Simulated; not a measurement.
**AlC2 (doublet): trial inputs and their diagnosis**

2 inputs are run for AlC2 (doublet) as typed; the log has to tell whether the result can be used and what must change.

Method: the settings change from run to run; program: unnamed code, Gaussian basis.

26 further runs of the same task are left out: 10 that didn't finish, 16 set aside as unsound or not needed.

### Step 1. What is computed

The geometry is a PBE0/def2-TZVP stationary point (not a proven minimum).

3 atoms, charge 0, spin multiplicity 2.

Atoms are counted from 1 here; the program's logs count them from 0.

Bond lengths: Al1–C2 1.883 Å, C2–C3 1.244 Å. Angles: Al1–C2–C3 180.0°.

### Step 2. Try 1

The input, in.yaml:

```yaml
crystal:
  periodic: [false, false, false]
  atoms:
    - {symbol: Al, position_ang: [0.000000, 0.000000, 1.669700]}
    - {symbol: C, position_ang: [0.000000, 0.000000, -0.212900]}
    - {symbol: C, position_ang: [0.000000, 0.000000, -1.456800]}
basis:
  gaussian: {orbitals: cc-pVDZ}
magnetization: {spin_polarized: true, initial_magnetization: 1}
hamiltonian: {xc: hf}
accuracy: high
frozen_core: true
output: {orbitals: {seedname: orbitals}}
```

Launch:

```console
> dft run in.yaml --threads 1 --pin off --events-out ev --progress --plain --max-ram 2393MiB
```

The program printed:

```text
Error: YAML parse error: error: line 12 column 1: unknown field `frozen_core`, expected one of crystal, accuracy, basis, kpoints, hamiltonian, magnetization, projection, total_charge, correlation, batch, efield, external_charges, scf, relax, neb, saddle, md, ramp, phonons, dielectric, real_time, elastic, magnetic_configurations, gw, evaluate, workflow, output, checkpoint, execution
  --> <input>:12:1
   |
10 | hamiltonian: {xc: hf}
11 | accuracy: high
12 | frozen_core: true
   | ^ unknown field `frozen_core`, expected one of crystal, accuracy, basis, kpoints, hamiltonian, magnetization, projection, total_charge, correlation, batch, efield, external_charges, scf, relax, neb, saddle, md, ramp, phonons, dielectric, real_time, elastic, magnetic_configurations, gw, evaluate, workflow, output, checkpoint, execution
13 | output: {orbitals: {seedname: orbitals}}
   |
```

It took 0.03 s on 1 thread of AMD EPYC, shared host.

**Diagnosis.** The run was refused. The input holds a key that the program doesn't read here. Cure: remove it or spell it as the reference does.

### Step 3. Try 2

The input, in.yaml:

```yaml
crystal:
  periodic: [false, false, false]
  atoms:
    - {symbol: Al, position_ang: [0.000000, 0.000000, 1.669700]}
    - {symbol: C, position_ang: [0.000000, 0.000000, -0.212900]}
    - {symbol: C, position_ang: [0.000000, 0.000000, -1.456800]}
basis:
  gaussian: {orbitals: STO-3G, fitting: {mean_field: def2-universal-jkfit}}
magnetization: {spin_polarized: false, initial_magnetization: 1}
correlation: {method: ccsd_t, frozen_orbitals: {Al: 0}}
output: {forces: true}
```

The command is unchanged.

The program printed:

```text
Functional definition: HF
  name "HF"
  cite "Fock, Z. Phys. 61, 126 (1930) doi:10.1007/BF01340294"
  parent pbe
  exchange = exact_x
  correlation = 0
Error: "frozen_orbitals" has no count for C
```

Run time: 0.06 s. Hardware: 1 thread of AMD EPYC, shared host.

What is wrong: The run was refused. The frozen-orbital counts are incomplete or too large. Fix: leave frozen_orbitals out, or give each element a count that its core has.

### Step 4. Summary

```csv
try,level,ended,cause,time
1,HF/cc-pVDZ,refused,the input holds a key that the program doesn't read here,0.03 s
2,CCSD(T) on ROHF/STO-3G,refused,the frozen-orbital counts are incomplete or too large,0.06 s
```

2 refused.
